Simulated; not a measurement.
# P₂H₃ (doublet): one geometry, many settings at a displaced geometry (v1), part 2 of 2

Gaussian basis; the settings change from run to run.

## (9) BCCD/cc-pVDZ

Input file in.yaml:

```yaml
crystal:
  periodic: [false, false, false]
  atoms:
    - {symbol: P, position_ang: [0.095166, 0.056539, 1.066169]}
    - {symbol: P, position_ang: [-0.043008, -0.090360, -1.108528]}
    - {symbol: H, position_ang: [-0.998244, 0.901978, 1.281204]}
    - {symbol: H, position_ang: [-0.595326, -1.196840, 1.332056]}
    - {symbol: H, position_ang: [-0.009229, 1.334184, -1.311578]}
basis:
  gaussian: {orbitals: cc-pVDZ}
magnetization: {spin_polarized: true, initial_magnetization: 1}
hamiltonian: {xc: {name: r2SCAN}}
correlation: {method: bccd, electrons: valence}
accuracy: high
```

Run with:

```sh
dft run in.yaml --threads 1 --pin off --events-out ev --progress --plain --max-ram 2393MiB
```

Standard output:

```text
Functional definition: r2SCAN
  name "r2SCAN"
  cite "Furness, Kaplan, Ning, Perdew & Sun, J. Phys. Chem. Lett. 11, 8208 (2020) doi:10.1021/acs.jpclett.0c02405"
  cite "Furness, Kaplan, Ning, Perdew & Sun, J. Phys. Chem. Lett. 11, 9248 (2020) doi:10.1021/acs.jpclett.0c03077"
  parent r2scan
  parameter k0 = 0.174
  parameter k1 = 0.065
  parameter a1 = 4.9479
  exchange = r2scan_x(k0 = k0, k1 = k1, a1 = a1)
  correlation = r2scan_c
1148 factors; integrals over basis functions are off by at most 3.6e-9 eV
mean field evaluation 1: about -18623.4012 eV, gradient 7.0e0 eV
mean field evaluation 2: about -18623.3974 eV, gradient 7.0e0 eV
mean field evaluation 4: about -18623.8149 eV, gradient 9.9e-1 eV
mean field evaluation 8: about -18623.8236 eV, gradient 7.5e-2 eV
mean field evaluation 16: about -18623.8236 eV, gradient 1.1e-4 eV
mean field -18623.82363823 eV, -684.4128950240 hartree, gradient 8.1e-9 eV, S^2 0.756640; 0 other end points of the search recorded, 0 dependent functions left out
10 core orbitals not correlated: weight in the atoms' cores, before any rotation towards them, 1.000 or more for the frozen orbitals, at most 0.000 for the correlated occupied ones
reference -18590.33094456 eV, -683.1820612336 hartree; 7, 6 occupied and 34, 35 virtual orbitals, 1148 factors
second order -6.48873513 eV of doubles, -0.24032761 eV of singles
cycle   1  -7.33664187 eV  change   -6.1e-1 eV  update   6.8e-2
cycle   2  -7.56066186 eV  change   -2.2e-1 eV  update   2.4e-2
cycle   3  -7.62386475 eV  change   -6.3e-2 eV  update   8.8e-3
cycle   4  -7.62566871 eV  change   -1.8e-3 eV  update   3.5e-3
cycle   5  -7.62546159 eV  change    2.1e-4 eV  update   1.7e-3
cycle   6  -7.62547839 eV  change   -1.7e-5 eV  update   1.0e-3
cycle   7  -7.62552146 eV  change   -4.3e-5 eV  update   4.5e-4
cycle   8  -7.62556933 eV  change   -4.8e-5 eV  update   2.1e-4
cycle   9  -7.62554046 eV  change    2.9e-5 eV  update   1.0e-4
cycle  10  -7.62554196 eV  change   -1.5e-6 eV  update   4.7e-5
cycle  11  -7.62555417 eV  change   -1.2e-5 eV  update   2.3e-5
cycle  12  -7.62554794 eV  change    6.2e-6 eV  update   9.5e-6
cycle  13  -7.62554557 eV  change    2.4e-6 eV  update   3.6e-6
cycle  14  -7.62554353 eV  change    2.0e-6 eV  update   1.3e-6
cycle  15  -7.62554347 eV  change    6.7e-8 eV  update   5.1e-7
cycle  16  -7.62554337 eV  change    1.0e-7 eV  update   2.2e-7
cycle  17  -7.62554344 eV  change   -7.1e-8 eV  update   1.1e-7
cycle  18  -7.62554345 eV  change   -1.4e-8 eV  update   6.2e-8
cycle  19  -7.62554345 eV  change   -3.6e-9 eV  update   3.7e-8
cycle  20  -7.62554346 eV  change   -2.6e-9 eV  update   2.6e-8
cycle  21  -7.62554345 eV  change    2.1e-9 eV  update   2.1e-8
cycle  22  -7.62554340 eV  change    5.8e-8 eV  update   1.1e-7
cycle  23  -7.62554339 eV  change    3.3e-9 eV  update   3.2e-8
cycle  24  -7.62554340 eV  change   -3.6e-9 eV  update   1.1e-8
cycle  25  -7.62554340 eV  change   -1.5e-9 eV  update   5.5e-9
cycle  26  -7.62554340 eV  change  -7.2e-10 eV  update   2.9e-9
cycle  27  -7.62554340 eV  change   9.9e-11 eV  update   1.4e-9
Total energy: -18597.95648796 eV, -683.4622947848 hartree
```

Wall time 29 s (1 thread of Intel Xeon at 2.50GHz, shared host); peak memory 0.28 GiB.

From the report: ⟨S²⟩ of the determinant 0.757 (pure doublet: 0.75); correlation -7.6255 eV; largest double amplitude 0.04.

## (10) MP2 on ROHF/cc-pVDZ

in.yaml: that of step 9 with these lines changed.

```diff
@@ -10,5 +10,3 @@
   gaussian: {orbitals: cc-pVDZ}
-magnetization: {spin_polarized: true, initial_magnetization: 1}
-hamiltonian: {xc: {name: r2SCAN}}
-correlation: {method: bccd, electrons: valence}
-accuracy: high
+magnetization: {spin_polarized: false, initial_magnetization: 1}
+correlation: {method: mp2, electrons: outside_noble_gas}
```

Same command.

Standard output:

```text
Functional definition: HF
  name "HF"
  cite "Fock, Z. Phys. 61, 126 (1930) doi:10.1007/BF01340294"
  parent pbe
  exchange = exact_x
  correlation = 0
517 factors; integrals over basis functions are off by at most 1.2e-3 eV
mean field evaluation 1: about -18589.6579 eV, gradient 1.1e1 eV
mean field evaluation 2: about -18589.6842 eV, gradient 1.1e1 eV
mean field evaluation 4: about -18590.6134 eV, gradient 1.5e0 eV
mean field evaluation 8: about -18590.6345 eV, gradient 1.3e-1 eV
mean field -18590.63473439 eV, -683.1932253039 hartree, gradient 9.0e-7 eV, S^2 0.750000; 0 other end points of the search recorded, 0 dependent functions left out
mean field evaluation 16: about -18589.6913 eV, gradient 8.3e0 eV
10 core orbitals not correlated: weight in the atoms' cores, before any rotation towards them, 1.000 or more for the frozen orbitals, at most 0.000 for the correlated occupied ones
reference -18590.63473439 eV, -683.1932253039 hartree; 7, 6 occupied and 34, 35 virtual orbitals, 517 factors
second order -6.18334084 eV of doubles, -0.07320558 eV of singles
Total energy: -18596.89128080 eV, -683.4231491438 hartree
```

It took 2.8 s on 1 thread of Intel Xeon at 2.50GHz, shared host.

## (11) All runs side by side

Where basis and cores are those of an earlier UCCSDT(Q)/cc-pVDZ run (-18598.3023 eV), and the state is the same kind, the miss against it is given. † marks a result that the program doubts.

| level | correlated | functions | energy (eV) | from UCCSDT(Q) (meV) | time |
| --- | --- | --- | --- | --- | --- |
| MP2 on UHF/STO-3G (beside a point charge) | outside noble gas | 21 | -18383.8887 |  | 0.7 s |
| MP2 on ROHF/6-31G* | outside noble gas | 44 | -18594.6872 |  | 2.5 s |
| MRCISD+Q(1,4)/6-31G (lowest root of an average) † | valence | 32 | -18590.8810 |  | 7 s |
| CASCI(1,2)/STO-3G |  | 21 | -18382.1614 |  | 0.75 s |
| BCCD on UHF/cc-pVDZ | valence | 51 | -18598.0245 | 277.9 | 11 s |
| CCSD(T) on ROHF/cc-pVDZ | outside noble gas | 51 | -18598.2562 | 46.1 | 39 s |
| MP2 on ROHF/cc-pVDZ | all | 51 | -18597.2865 |  | 2.3 s |
| BCCD/cc-pVDZ (on r2SCAN orbitals) | valence | 51 | -18597.9565 | 345.8 | 29 s |
| MP2 on ROHF/cc-pVDZ | outside noble gas | 51 | -18596.8913 | 1411.1 | 2.8 s |

## (12) Outcome

This closing draws on all 2 parts.

| quantity | value |
| --- | --- |
| runs | 9 |
| quickest | MP2 on UHF/STO-3G (beside a point charge), 0.7 s |
| slowest | CCSD(T) on ROHF/cc-pVDZ, 39 s |

In words: Total energies in different bases, with other cores or another treatment of relativity can't be set against each other. CCSD(T) on ROHF/cc-pVDZ took 55 times as long as MP2 on UHF/STO-3G (beside a point charge); the jobs differ in more than the method. Among the correlated runs with a miss given, it spans +46 to +1411 meV. Cores frozen from Kohn-Sham orbitals shift the total energy.
